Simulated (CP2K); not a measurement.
# H2O2 (hydrogen peroxide) at PBE/DZVP-MOLOPT-SR-GTH (core potential)

What is the vertical ionisation energy of H2O2 (hydrogen peroxide) at PBE/DZVP-MOLOPT-SR-GTH (core potential)? 

The results are computed with CP2K 2026.2.

2 further runs of the same task are left out: 1 that didn't finish, 1 set aside as unsound or not needed.

**Experimental background.**

Hydrogen peroxide is a twisted chain in which a single O–O bond joins two hydroxyl groups turned out of a common plane. In the gas the O–O bond is 1.4518 ± 0.0006 Å long and the O–H bond 0.962 ± 0.001 Å, with an H–O–O angle of 100.0 ± 0.1° and a dihedral angle of 113.7 ± 0.2° [2]. These are equilibrium parameters, fitted to the rotational constants of HOOH, HOOD and DOOD after coupled-cluster corrections for vibration [2]. They can be compared directly with a computed minimum, though they are not wholly independent of theory.

The measured rotational constants describe the vibrating molecule. For the ground state of HOOH, A, B and C are 301730.35, 26168.41 and 25158.11 MHz, and for DOOD 165084.51, 23328.73 and 22018.50 MHz, all quoted from earlier work [2]. Vibrational averaging places them below the constants of the static equilibrium structure, so a calculation at the minimum should give larger ones.

The two hydroxyl groups can also tunnel through the trans barrier between mirror-image forms, which splits the ground state. In HOOD, studied by submillimetre and far-infrared spectroscopy in a flowing gas of mixed isotopologues at room temperature, the splitting is 173461.54 ± 0.02 MHz [2], or roughly 6 cm⁻¹. The fit includes interaction between the two sublevels and gives each its own constants: A, B and C are 212836.71, 24848.38 and 23397.99 MHz in the lower, and 212665.34, 24812.97 and 23447.92 MHz in the upper, with fit uncertainties below 0.1 MHz [2]. A static calculation has no such splitting; it appears only when the torsional motion is solved on the potential. It also depends strongly on isotope, and in HOOH is roughly twice as large.

The infrared bands belong to H₂O₂ in ices and are doubtful as frequencies of the free molecule. After electron-irradiated water ice had been warmed to 170 K and most of the water had sublimed, the residue showed the asymmetric bend at 1389 cm⁻¹, the symmetric bend at 1454 cm⁻¹ and their combination at 2848 cm⁻¹ [3]. In the crystalline water ice at 12 K the combination band lay at 2851 ± 2 cm⁻¹ and was about 45 cm⁻¹ wide [3]. Hydrogen bonding stiffens the bends, the asymmetric one most, and so puts them well above their gas-phase positions. H₂¹⁸O₂, formed at 10 K in an ice grown from acetylene, ¹⁸O₂ and hydrogen atoms, absorbed at 832 and 1384 cm⁻¹ in reflection–absorption spectra [1]; the lower band is probably the O–O stretch.

Sources

[1] "Formation of complex molecules in translucent clouds: Acetaldehyde, vinyl alcohol, ketene, and ethanol via nonenergetic processing of C2H2 ice" (2020, arXiv:2002.06971)
[2] "Accidental Interaction in the Torsional Spectrum of Singly Deuterated Hydrogen Peroxide HOOD" (2021, arXiv:2105.09186)
[3] "Formation of Hydrogen, Oxygen, and Hydrogen Peroxide in Electron Irradiated Crystalline Water Ice" (2005, arXiv:astro-ph/0511548)

This is context; the session makes no direct comparison.

## (1) The structure to begin with

H2O2 has 4 atoms, charge 0, and is taken as a singlet. SMILES: `OO`. The coordinates come from a PBE0-D4/def2-TZVP relaxation.

Bond lengths: O1–O2 1.426 Å, O1–H3 0.965 Å, O2–H4 0.965 Å. Angles: O1–O2–H4 101.1°, O2–O1–H3 101.1°.

## (2) The energy at PBE/DZVP-MOLOPT-SR-GTH (core potential)

molecule.xyz

```xyz
4

O     -0.486800    -0.581100     0.030600
O      0.048300     0.728400     0.206900
H      0.186400    -1.117000     0.467400
H      0.252100     0.969800    -0.704900
```

gas.inp

```
&GLOBAL
  PROJECT gas
  RUN_TYPE ENERGY
  PRINT_LEVEL MEDIUM
&END GLOBAL

&FORCE_EVAL
  METHOD QS
  &DFT
    BASIS_SET_FILE_NAME BASIS_MOLOPT
    POTENTIAL_FILE_NAME GTH_POTENTIALS
    CHARGE 0
    MULTIPLICITY 1
    ! Quickstep
    &QS
      METHOD GPW
      EPS_DEFAULT 1.0E-10
    &END QS
    &MGRID
      CUTOFF 400
      REL_CUTOFF 50
      NGRIDS 4
    &END MGRID
    ! no periodic images
    &POISSON
      PERIODIC NONE
      POISSON_SOLVER MULTIPOLE
    &END POISSON
    ! self-consistent field
    &SCF
      SCF_GUESS ATOMIC
      EPS_SCF 1.0E-06
      MAX_SCF 30
      &OT ON
        MINIMIZER CG
        PRECONDITIONER FULL_ALL
      &END OT
      &OUTER_SCF
        EPS_SCF 1.0E-06
        MAX_SCF 8
      &END OUTER_SCF
    &END SCF
    ! exchange and correlation
    &XC
      &XC_FUNCTIONAL PBE
      &END XC_FUNCTIONAL
    &END XC
    &PRINT
      &MOMENTS
        PERIODIC F
        REFERENCE COM
        MAX_MOMENT 1
      &END MOMENTS
      &MO_CUBES
        NLUMO 5
        NHOMO -1
        WRITE_CUBE F
      &END MO_CUBES
      &HIRSHFELD OFF
      &END HIRSHFELD
    &END PRINT
  &END DFT
  ! atoms, cell and kinds
  &SUBSYS
    ! vacuum box
    &CELL
      ABC [angstrom] 7.7 9.1 8.2
      PERIODIC NONE
    &END CELL
    &TOPOLOGY
      COORD_FILE_NAME molecule.xyz
      COORD_FILE_FORMAT XYZ
      &CENTER_COORDINATES
      &END CENTER_COORDINATES
    &END TOPOLOGY
    &KIND O
      BASIS_SET DZVP-MOLOPT-SR-GTH-q6
      POTENTIAL GTH-PBE-q6
    &END KIND
    &KIND H
      BASIS_SET DZVP-MOLOPT-SR-GTH-q1
      POTENTIAL GTH-PBE-q1
    &END KIND
  &END SUBSYS
&END FORCE_EVAL
```

Run with:

```
$ OMP_NUM_THREADS=1 cp2k.psmp gas.inp > gas.out
```

Log:

```text
CP2K| version string:                                       CP2K version 2026.2
[...]
 GLOBAL| Method name                                                        CP2K
[...]
 GLOBAL| Run type                                                         ENERGY
[...]
 DFT| Spin restricted Kohn-Sham (RKS) calculation                            RKS
 DFT| Multiplicity                                                             1
[...]
 DFT| Charge                                                                   0
[...]
 FUNCTIONAL| PBE:
 QS| Method:                                                                 GPW
[...]
 QS| Density cutoff [a.u.]:                                                200.0
[...]
 QS| Relative density cutoff [a.u.]:                                        25.0
[...]
                             - Atoms:                                          4
[...]
                             - Spherical basis functions:                     36
[...]
 Number of electrons:                                                         14
[...]
     1 OT CG       0.15E+00    1.1     0.30864547       -31.8901407625 -3.19E+01
[...]
    20 OT CG       0.97E-01    0.9     0.00000076       -33.1426780519 -1.85E-11
  *** SCF run converged in    20 steps ***
[...]
  Overlap energy of the core charge distribution:               0.00000005150785
  Self energy of the core charge distribution:                -85.87336207573652
  Core Hamiltonian energy:                                     24.63500831305564
  Hartree energy:                                              35.77072173216273
  Exchange-correlation energy:                                 -7.67504607293362
  Total energy:                                               -33.14267805194394
[...]
                     Mulliken Population Analysis
 #  Atom  Element  Kind  Atomic population                           Net charge
       1     O        1          6.161933                             -0.161933
       2     O        1          6.161785                             -0.161785
       3     H        2          0.838187                              0.161813
       4     H        2          0.838095                              0.161905
 # Total charge                             14.000000                  0.000000
[...]
  Dipole moment [Debye]
    X=  0.1445448E+01 Y= -0.4858381E+00 Z= -0.7823728E+00  Total=      1.7139035
[...]
 HOMO - LUMO gap [eV] :    5.675628
 ENERGY| Total FORCE_EVAL ( QS ) energy [hartree]            -33.142678051943939
[...]
```

It took 32 s on 1 thread of AMD EPYC 7R43 (Zen 3), shared host; peak memory 0.57 GiB.

## (3) The doublet cation

gas.inp

```
&GLOBAL
    PROJECT gas
    RUN_TYPE ENERGY
    PRINT_LEVEL MEDIUM
&END

&FORCE_EVAL
    METHOD QUICKSTEP
    &DFT
        BASIS_SET_FILE_NAME BASIS_MOLOPT
        POTENTIAL_FILE_NAME GTH_POTENTIALS
        CHARGE 1
        MULTIPLICITY 2
        UKS T
        &QS
            METHOD GPW
            EPS_DEFAULT 1.0E-10
        &END
        &MGRID
            CUTOFF 400
            REL_CUTOFF 50
            NGRIDS 4
        &END
        &POISSON
            PERIODIC NONE
            POISSON_SOLVER MULTIPOLE
        &END
        &SCF
            SCF_GUESS ATOMIC
            EPS_SCF 1.0E-06
            MAX_SCF 40
            &OT ON
                MINIMIZER DIIS
                PRECONDITIONER FULL_ALL
            &END
            &OUTER_SCF
                EPS_SCF 1.0E-06
                MAX_SCF 8
            &END
        &END
        &XC
            &XC_FUNCTIONAL PBE
            &END
        &END
        &PRINT
            &MOMENTS
                PERIODIC F
                REFERENCE COM
                MAX_MOMENT 1
            &END
            &MO_CUBES
                NLUMO 5
                NHOMO -1
                WRITE_CUBE F
            &END
            &HIRSHFELD OFF
            &END
        &END
    &END
    &SUBSYS
        &CELL
            ABC [angstrom] 7.7 9.1 8.2
            PERIODIC NONE
        &END
        &COORD
            O      3.480550     4.042500     4.249350
            O      4.015650     5.352000     4.425650
            H      4.153750     3.506600     4.686150
            H      4.219450     5.593400     3.513850
        &END
        &KIND O
            BASIS_SET DZVP-MOLOPT-SR-GTH-q6
            POTENTIAL GTH-PBE-q6
        &END
        &KIND H
            BASIS_SET DZVP-MOLOPT-SR-GTH-q1
            POTENTIAL GTH-PBE-q1
        &END
    &END
&END
```

Run with:

```
$ OMP_NUM_THREADS=1 cp2k.psmp -i gas.inp > gas.out 2>&1
```

Log:

```text
CP2K| version string:                                       CP2K version 2026.2
[...]
 GLOBAL| Method name                                                        CP2K
[...]
 GLOBAL| Run type                                                         ENERGY
[...]
 DFT| Spin unrestricted (spin-polarized) Kohn-Sham calculation               UKS
 DFT| Multiplicity                                                             2
[...]
 DFT| Charge                                                                   1
[...]
 FUNCTIONAL| PBE:
 QS| Method:                                                                 GPW
[...]
 QS| Density cutoff [a.u.]:                                                200.0
[...]
 QS| Relative density cutoff [a.u.]:                                        25.0
[...]
                             - Atoms:                                          4
[...]
                             - Spherical basis functions:                     36
[...]
 Number of electrons:                                                          7
[...]
     1 OT DIIS     0.15E+00    2.0     0.17701835       -31.1470141411 -3.11E+01
[...]
    29 OT DIIS     0.15E+00    1.6     0.00000092       -32.7311994570 -4.13E-10
  *** SCF run converged in    29 steps ***
[...]
  Overlap energy of the core charge distribution:               0.00000005150785
  Self energy of the core charge distribution:                -85.87336207573652
  Core Hamiltonian energy:                                     24.05857378801751
  Hartree energy:                                              36.34579778645723
  Exchange-correlation energy:                                 -7.26220900725142
  Total energy:                                               -32.73119945700536
[...]
                     Mulliken Population Analysis
 #  Atom  Element  Kind  Atomic population (alpha,beta) Net charge  Spin moment
       1     O        1         3.132753     2.637616     0.229631     0.495136
       2     O        1         3.132483     2.638071     0.229446     0.494412
       3     H        2         0.367397     0.362209     0.270394     0.005188
       4     H        2         0.367368     0.362104     0.270529     0.005264
 # Total charge and spin        7.000000     6.000000     1.000000     1.000000
[...]
  Dipole moment [Debye]
    X=  0.1629846E+01 Y= -0.5484520E+00 Z= -0.8846374E+00  Total=      1.9338514
[...]
 HOMO - LUMO gap [eV] :    1.315835
 ENERGY| Total FORCE_EVAL ( QS ) energy [hartree]            -32.731199457005360
[...]
```

It took 55 s on 1 thread of AMD EPYC 7R43 (Zen 3), shared host; peak memory 0.7 GiB.

## (4) Summary of results

At PBE/DZVP-MOLOPT-SR-GTH (core potential):

| quantity | value |
| --- | --- |
| singlet H2O2: total energy | -33.14268 Eh |
| singlet H2O2: dipole moment | 1.71 D |
| singlet H2O2: HOMO energy | -6.27 eV |
| singlet H2O2: LUMO energy | -0.59 eV |
| singlet H2O2: HOMO–LUMO gap | 5.68 eV |
| doublet cation: total energy | -32.73120 Eh |
| doublet cation: HOMO energy (highest over α and β) | -17.45 eV |
| doublet cation: LUMO energy (lowest over α and β) | -16.14 eV |
| doublet cation: ⟨S²⟩ | 0.753 |
| vertical ionisation energy (to the doublet cation) | 11.197 eV |

The vertical ionisation energy comes to 11.20 eV (258 kcal/mol). The negative HOMO energy of the first species, 6.27 eV, lies 4.93 eV below that difference.
